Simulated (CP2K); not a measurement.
# C2H7N (dimethylamine): r2SCAN/TZV2P-MOLOPT-SCAN-GTH (core potential)

What is the energy change on altering one bond length of C2H7N (dimethylamine) at r2SCAN/TZV2P-MOLOPT-SCAN-GTH (core potential)? 

The calculation is run with CP2K 2026.2.

**Experimental background.**

From NIST CCCBDB, for the gas: dipole moment 1.03 D.

The results are compared with them further down.

### Step 1. The molecule

C2H7N has 10 atoms, charge 0, and is taken as a singlet. As SMILES, `CNC`. The coordinates come from a PBE0-D4/def2-TZVP relaxation.

Bond lengths: C1–N2 1.445 Å, N2–C3 1.445 Å, C1–H4 1.092 Å, C1–H5 1.094 Å, C1–H6 1.104 Å, N2–H7 1.011 Å, C3–H8 1.094 Å, C3–H9 1.092 Å, C3–H10 1.104 Å. Some angles: C1–N2–C3 112.8°, C1–N2–H7 109.8°, C3–N2–H7 109.8°, N2–C1–H4 110.0°, N2–C1–H5 109.4°, N2–C1–H6 114.0°, N2–C3–H8 109.4°, N2–C3–H9 110.0°, N2–C3–H10 114.0°, H4–C1–H5 107.5°.

### Step 2. A single-point energy at r2SCAN/TZV2P-MOLOPT-SCAN-GTH (core potential)

Contents of mol.inp:

```
&GLOBAL
 PROJECT mol
 RUN_TYPE ENERGY
 PRINT_LEVEL MEDIUM
&END
&FORCE_EVAL
 METHOD QUICKSTEP
 &DFT
  BASIS_SET_FILE_NAME BASIS_MOLOPT_UZH
  POTENTIAL_FILE_NAME POTENTIAL_UZH
  CHARGE 0
  MULTIPLICITY 1
  &QS
   METHOD GPW
   EPS_DEFAULT 1.0E-10
  &END
  # real-space grids
  &MGRID
   CUTOFF 550
   REL_CUTOFF 50
   NGRIDS 4
  &END
  &POISSON
   PERIODIC NONE
   POISSON_SOLVER MULTIPOLE
  &END
  &SCF
   SCF_GUESS ATOMIC
   EPS_SCF 1.0E-06
   MAX_SCF 100
   ADDED_MOS 10
   &DIAGONALIZATION
    ALGORITHM STANDARD
   &END
   &MIXING
    METHOD DIRECT_P_MIXING
    ALPHA 0.4
   &END
  &END
  # exchange and correlation
  &XC
   &XC_FUNCTIONAL
    &MGGA_X_R2SCAN
    &END
    &MGGA_C_R2SCAN
    &END
   &END
  &END
  &PRINT
   &MOMENTS
    PERIODIC F
    REFERENCE COM
    MAX_MOMENT 1
   &END
   &MO ON
    ENERGIES T
    OCCUPATION_NUMBERS T
    NDIGITS 6
    &EACH
     QS_SCF 0
    &END
    ADD_LAST NUMERIC
   &END
   &HIRSHFELD OFF
   &END
  &END
 &END
 # structure
 &SUBSYS
  &CELL
   ABC [angstrom] 10.5 9.6 10.1
   PERIODIC NONE
  &END
  &COORD
   C      4.541750     5.207150     4.299700
   N      4.938550     4.625450     5.561000
   C      6.344250     4.295950     5.607000
   H      3.487850     5.490350     4.334500
   H      4.657750     4.465050     3.504000
   H      5.130050     6.094950     4.009600
   H      4.709350     5.256750     6.317100
   H      6.556750     3.505050     4.881400
   H      6.605850     3.914150     6.596000
   H      7.012150     5.143550     5.374700
  &END
  &KIND C
   BASIS_SET TZV2P-MOLOPT-SCAN-GTH-q4
   POTENTIAL GTH-SCAN-q4
  &END
  &KIND N
   BASIS_SET TZV2P-MOLOPT-SCAN-GTH-q5
   POTENTIAL GTH-SCAN-q5
  &END
  &KIND H
   BASIS_SET TZV2P-MOLOPT-SCAN-GTH-q1
   POTENTIAL GTH-SCAN-q1
  &END
 &END
&END
```

On the command line:

```sh
OMP_NUM_THREADS=1 cp2k.psmp -i mol.inp > mol.out 2>&1
```

Standard output:

```text
CP2K| version string:                                       CP2K version 2026.2
[...]
 GLOBAL| Method name                                                        CP2K
[...]
 GLOBAL| Run type                                                         ENERGY
[...]
 DFT| Spin restricted Kohn-Sham (RKS) calculation                            RKS
 DFT| Multiplicity                                                             1
[...]
 DFT| Charge                                                                   0
[...]
 FUNCTIONAL| MGGA_X_R2SCAN:
[...]
 FUNCTIONAL| MGGA_C_R2SCAN:
[...]
 QS| Method:                                                                 GPW
[...]
 QS| Density cutoff [a.u.]:                                                275.0
[...]
 QS| Relative density cutoff [a.u.]:                                        25.0
[...]
                             - Atoms:                                         10
[...]
                             - Spherical basis functions:                    185
[...]
 Number of electrons:                                                         20
[...]
     1 P_Mix/Diag. 0.40E+00    2.7     1.04381523       -25.0134006110 -2.50E+01
[...]
    14 DIIS/Diag.  0.14E-06    3.4     0.00000027       -25.4623048660 -4.07E-11
  *** SCF run converged in    14 steps ***
[...]
  Overlap energy of the core charge distribution:               0.00000141624380
  Self energy of the core charge distribution:                -61.55464190518105
  Core Hamiltonian energy:                                     19.27005686450524
  Hartree energy:                                              25.39621575229644
  Exchange-correlation energy:                                 -8.57393699390856
  Total energy:                                               -25.46230486604414
[...]
                     Mulliken Population Analysis
 #  Atom  Element  Kind  Atomic population                           Net charge
       1     C        1          3.973581                              0.026419
       2     N        2          5.300428                             -0.300428
       3     C        1          3.973872                              0.026128
       4     H        3          0.975744                              0.024256
       5     H        3          0.963747                              0.036253
       6     H        3          0.961914                              0.038086
       7     H        3          0.949077                              0.050923
       8     H        3          0.963690                              0.036310
       9     H        3          0.975955                              0.024045
      10     H        3          0.961993                              0.038007
 # Total charge                             20.000000                 -0.000000
[...]
  Dipole moment [Debye]
    X=  0.3621224E+00 Y=  0.8589781E+00 Z=  0.9606456E-01  Total=      0.9371256
 ENERGY| Total FORCE_EVAL ( QS ) energy [hartree]            -25.462304866044139
[...]
```

Wall time 49 s (1 thread of Arm Neoverse V1, shared host); peak memory 1.2 GiB.

### Step 3. The distorted shape, same level

Contents of molecule.inp:

```
&force_eval
  method Quickstep
  &dft
    basis_set_file_name BASIS_MOLOPT_UZH
    potential_file_name POTENTIAL_UZH
    &qs
      method GPW
      eps_default 1.0E-10
    &end
    &mgrid
      cutoff 550
      rel_cutoff 50
      ngrids 4
    &end
    &poisson
      periodic NONE
      poisson_solver MULTIPOLE
    &end
    &scf
      scf_guess ATOMIC
      eps_scf 1.0E-06
      max_scf 100
      added_mos 3
      &diagonalization
        algorithm STANDARD
      &end
      &mixing
        method BROYDEN_MIXING
        alpha 0.2
        nbuffer 4
      &end
    &end
    &xc
      &xc_functional
        &mgga_x_r2scan
        &end
        &mgga_c_r2scan
        &end
      &end
    &end
    &print
      &moments
        periodic F
        reference COM
        max_moment 1
      &end
      &mo ON
        energies T
        occupation_numbers T
        ndigits 6
        &each
          qs_scf 0
        &end
        add_last NUMERIC
      &end
      &hirshfeld OFF
      &end
    &end
  &end
  &subsys
    &cell
      abc 10.9 9.6 10.1
      periodic NONE
    &end
    &coord
      C      4.574766     5.207150     4.299700
      N      4.971566     4.625450     5.561000
      C      6.377266     4.295950     5.607000
      H      3.520867     5.490350     4.334500
      H      4.690767     4.465050     3.504000
      H      5.163066     6.094950     4.009600
      H      4.742366     5.256750     6.317100
      H      6.589766     3.505050     4.881400
      H      6.638867     3.914150     6.596000
      H      7.379134     5.567372     5.258544
    &end
    &kind C
      basis_set TZV2P-MOLOPT-SCAN-GTH-q4
      potential GTH-SCAN-q4
    &end
    &kind N
      basis_set TZV2P-MOLOPT-SCAN-GTH-q5
      potential GTH-SCAN-q5
    &end
    &kind H
      basis_set TZV2P-MOLOPT-SCAN-GTH-q1
      potential GTH-SCAN-q1
    &end
  &end
&end
&global
  project_name molecule
  run_type ENERGY
  print_level MEDIUM
&end
```

On the command line:

```sh
OMP_NUM_THREADS=1 cp2k.psmp -i molecule.inp -o molecule.out
```

Standard output:

```text
CP2K| version string:                                       CP2K version 2026.2
[...]
 GLOBAL| Method name                                                        CP2K
[...]
 GLOBAL| Run type                                                         ENERGY
[...]
 DFT| Spin restricted Kohn-Sham (RKS) calculation                            RKS
 DFT| Multiplicity                                                             1
[...]
 DFT| Charge                                                                   0
[...]
 FUNCTIONAL| MGGA_X_R2SCAN:
[...]
 FUNCTIONAL| MGGA_C_R2SCAN:
[...]
 QS| Method:                                                                 GPW
[...]
 QS| Density cutoff [a.u.]:                                                275.0
[...]
 QS| Relative density cutoff [a.u.]:                                        25.0
[...]
                             - Atoms:                                         10
[...]
                             - Spherical basis functions:                    185
[...]
 Number of electrons:                                                         20
[...]
     1 NoMix/Diag. 0.20E+00    2.9     1.04281478       -24.9211317113 -2.49E+01
[...]
    35 Broy./Diag. 0.20E+00    3.8     0.00000097       -25.3980686824 -1.02E-08
  *** SCF run converged in    35 steps ***
[...]
  Overlap energy of the core charge distribution:               0.00000124009787
  Self energy of the core charge distribution:                -61.55464190518105
  Core Hamiltonian energy:                                     18.92673748124168
  Hartree energy:                                              25.66425996475709
  Exchange-correlation energy:                                 -8.43442546331475
  Total energy:                                               -25.39806868239915
[...]
                     Mulliken Population Analysis
 #  Atom  Element  Kind  Atomic population                           Net charge
       1     C        1          3.949387                              0.050613
       2     N        2          5.225843                             -0.225843
       3     C        1          4.203539                             -0.203539
       4     H        3          0.983271                              0.016729
       5     H        3          0.961795                              0.038205
       6     H        3          0.944095                              0.055905
       7     H        3          0.941546                              0.058454
       8     H        3          0.947774                              0.052226
       9     H        3          0.954496                              0.045504
      10     H        3          0.888255                              0.111745
 # Total charge                             20.000000                 -0.000000
[...]
  Dipole moment [Debye]
    X= -0.7725027E+00 Y=  0.2421940E+00 Z=  0.1779452E+00  Total=      0.8289046
 ENERGY| Total FORCE_EVAL ( QS ) energy [hartree]            -25.398068682399153
[...]
```

Wall time 2.2 min (1 thread of Arm Neoverse V1, shared host); peak memory 1.9 GiB.

### Step 4. What came out

Level: r2SCAN/TZV2P-MOLOPT-SCAN-GTH (core potential).

| quantity | value |
| --- | --- |
| first shape: total energy | -25.46230 Eh |
| first shape: dipole moment | 0.94 D |
| first shape: HOMO energy | -5.18 eV |
| first shape: LUMO energy | 1.69 eV |
| first shape: HOMO–LUMO gap | 6.88 eV |
| distorted shape: total energy | -25.39807 Eh |
| distorted shape: dipole moment | 0.83 D |
| distorted shape: HOMO energy | -5.55 eV |
| distorted shape: LUMO energy | -0.31 eV |
| distorted shape: HOMO–LUMO gap | 5.24 eV |
| energy change with the C3–H10 bond stretched from 1.104 to 1.656 Å | 1.748 eV |

**Reading.** With the C3–H10 bond stretched from 1.104 to 1.656 Å the energy rises by 1.75 eV (169 kJ/mol). The first shape isn't relaxed at this level, so the change isn't measured from a minimum. The measured dipole moment is 1.03 D (NIST CCCBDB); the computed value is 0.09 D (9 %) too low.
